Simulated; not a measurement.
According to DFT-r²SCAN with PAW potentials, SiC in the 4H polytype structure (P6_3mc) relaxes to a = 3.078 Å, c = 10.076 Å. Si on 2a has 4 nearest neighbours from 1.88 Å (tetrahedral); Si on 2b has 4 nearest neighbours from 1.89 Å (tetrahedral); C on 2a has 4 nearest neighbours from 1.89 Å (tetrahedral); C on 2b has 4 nearest neighbours from 1.88 Å (tetrahedral). Against the elements it lies at -0.30 eV/atom, with no fitted shifts.

It is gapped at this level: 2.60 eV (indirect). The valence maximum lies at Γ and the conduction minimum at M (3 equivalent valleys). The screened hybrid HSE06 puts the gap at 3.14 eV. The electron mass is 0.28, 0.31, 0.54 mₑ (principal values).

The bulk modulus is 227 GPa. Bader charges are Si +2.87 to +2.88, C -2.88 e.

Measured, for comparison: gap (eV) 3.26 [temperature not stated; as given in Daiki Deguchi, Kazunori Sato, Hiori Kino et al., Japanese Journal of Applied Physics (2016), arXiv:1512.06930] against 2.60; HSE06 3.14. The calculation is for a static lattice.

The cell was relaxed with r²SCAN under the symmetry of its start. The references are the lowest solids computed at this level, not always the standard phases.

Potentials: the later of the program's two PAW sets.
